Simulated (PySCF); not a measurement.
C2H2Cl, charge -1, singlet, at the geometry of the source list; LC-WPBE/cc-pVDZ, TDA in PySCF.

PySCF was given this input:
```python
from pyscf import gto, scf, dft, tdscf

mol = gto.M(
    atom='''
C    -0.306533   -0.145510    0.000000
C     0.996690    0.126981    0.000000
Cl   -0.938088   -1.756506    0.000000
H    -1.077631    0.615437    0.000000
H     1.325563    1.159599    0.000000
''',
    basis='cc-pvdz',
    charge=-1,
    spin=0,
    verbose=4,
)

mf = dft.RKS(mol)
mf.xc = 'lc_wpbe'
mf.kernel()
td = mf.TDA()
td.nstates = 5
td.kernel()
td.analyze()
```

Output, abridged:

```
PySCF version 2.14.0

[INPUT] verbose = 4
[INPUT] num. atoms = 5
[INPUT] num. electrons = 32
[INPUT] charge = -1
[INPUT] spin (= nelec alpha-beta = 2S) = 0
[INPUT] symmetry False subgroup None
[INPUT] Mole.unit = angstrom
[INPUT] Symbol           X                Y                Z      unit          X                Y                Z       unit  Magmom
[...]
nuclear repulsion = 80.7994320349049
number of shells = 21
number of NR pGTOs = 107
number of NR cGTOs = 56
basis = cc-pvdz
ecp = {}

******** <class 'pyscf.dft.rks.RKS'> ********
method = RKS
initial guess = minao
damping factor = 0
level_shift factor = 0
DIIS = <class 'pyscf.scf.diis.CDIIS'>
diis_start_cycle = 1
diis_space = 8
diis_damp = 0
SCF conv_tol = 1e-09
SCF conv_tol_grad = None
SCF max_cycles = 50
direct_scf = True
direct_scf_tol = 1e-13
XC library pyscf.dft.libxc version 7.1.2
    S. Lehtola, C. Steigemann, M. J. T. Oliveira, and M. A. L. Marques,  SoftwareX 7, 1–5 (2018)
XC functionals = lc_wpbe
    O. A. Vydrov and G. E. Scuseria,  J. Chem. Phys. 125, 234109 (2006)
radial grids:
    Treutler-Ahlrichs [JCP 102, 346 (1995); DOI:10.1063/1.469408] (M4) radial grids

becke partition: Becke, JCP 88, 2547 (1988); DOI:10.1063/1.454033
pruning grids: <function nwchem_prune>
grids dens level: 3
symmetrized grids: False
atomic radii adjust function: <function treutler_atomic_radii_adjust>
small_rho_cutoff = 0
Set gradient conv threshold to 3.16228e-05
Initial guess from minao.
tot grids = 66736
init E= -537.579313224015
[...]
cycle= 1 E= -537.275957753357  delta_E= 0.303  |g|= 0.479  |ddm|=  2.2
[...]
cycle= 2 E= -537.303196743153  delta_E= -0.0272  |g|= 0.412  |ddm|= 0.983
[...]
cycle= 3 E= -537.344980265898  delta_E= -0.0418  |g|= 0.0524  |ddm|= 0.415
[...]
cycle= 4 E= -537.34588725076  delta_E= -0.000907  |g|= 0.0225  |ddm|= 0.0763
[...]
cycle= 5 E= -537.346088137277  delta_E= -0.000201  |g|= 0.00611  |ddm|= 0.0525
[...]
cycle= 6 E= -537.346113536076  delta_E= -2.54e-05  |g|= 0.00245  |ddm|= 0.0199
[...]
cycle= 7 E= -537.34611847846  delta_E= -4.94e-06  |g|= 0.000629  |ddm|= 0.0101
[...]
cycle= 8 E= -537.346118918312  delta_E= -4.4e-07  |g|= 0.000157  |ddm|= 0.00299
[...]
cycle= 9 E= -537.346118943405  delta_E= -2.51e-08  |g|= 4.17e-05  |ddm|= 0.000733
[...]
cycle= 10 E= -537.346118945755  delta_E= -2.35e-09  |g|= 9.65e-06  |ddm|= 0.000287
[...]
cycle= 11 E= -537.346118945874  delta_E= -1.19e-10  |g|= 2.39e-06  |ddm|= 7.51e-05
[...]
Extra cycle  E= -537.346118945878  delta_E= -4.09e-12  |g|= 1.05e-06  |ddm|= 1.35e-05
converged SCF energy = -537.346118945878

******** <class 'pyscf.tdscf.rks.TDA'> for <class 'pyscf.dft.rks.RKS'> ********
nstates = 5 singlet
deg_eia_thresh = 1.000e-03
wfnsym = None
conv_tol = 1e-05
eigh lindep = 1e-12
eigh level_shift = 0
eigh max_cycle = 100

Excitation energies (eV)
[4.03158907 5.87510217 5.90152276 6.90259988 7.50628419]

** Singlet excitation energies and oscillator strengths **
Excited State   1:      4.03159 eV    307.53 nm  f=0.0123
      16 -> 17       -0.70366
Excited State   2:      5.87510 eV    211.03 nm  f=0.0463
      15 -> 17        0.13709
      16 -> 18        0.17423
      16 -> 19        0.65882
      16 -> 20        0.10903
Excited State   3:      5.90152 eV    210.09 nm  f=0.0203
      15 -> 17        0.12424
      16 -> 18       -0.66220
      16 -> 19        0.16774
      16 -> 20       -0.12009
Excited State   4:      6.90260 eV    179.62 nm  f=0.0000
      15 -> 18       -0.63923
      15 -> 19        0.26024
      15 -> 20       -0.13553
Excited State   5:      7.50628 eV    165.17 nm  f=0.1085
      15 -> 17        0.44680
      16 -> 18        0.16309
      16 -> 20       -0.50734

** Transition electric dipole moments (AU) **
state          X           Y           Z        Dip. S.      Osc.
  1        -0.0000      0.0000     -0.3531      0.1247      0.0123
  2        -0.3465     -0.4494     -0.0000      0.3220      0.0463
  3         0.1277     -0.3527      0.0000      0.1407      0.0203
  4        -0.0000     -0.0000     -0.0103      0.0001      0.0000
  5         0.2319      0.7321     -0.0000      0.5898      0.1085

** Transition velocity dipole moments (imaginary part, AU) **
state          X           Y           Z        Dip. S.      Osc.
  1        -0.0000      0.0000     -0.0128      0.0002      0.0007
  2        -0.0154     -0.1333     -0.0000      0.0180      0.0556
  3         0.0518     -0.0465      0.0000      0.0048      0.0149
  4        -0.0000      0.0000     -0.1019      0.0104      0.0273
  5        -0.0790      0.1714     -0.0000      0.0356      0.0861

** Transition magnetic dipole moments (imaginary part, AU) **
state          X           Y           Z
  1        -0.8033     -0.9027     -0.0000
  2        -0.0000     -0.0000      0.6248
  3        -0.0000      0.0000     -0.5982
  4         0.1090      0.0600     -0.0000
  5         0.0000     -0.0000     -0.5199
```
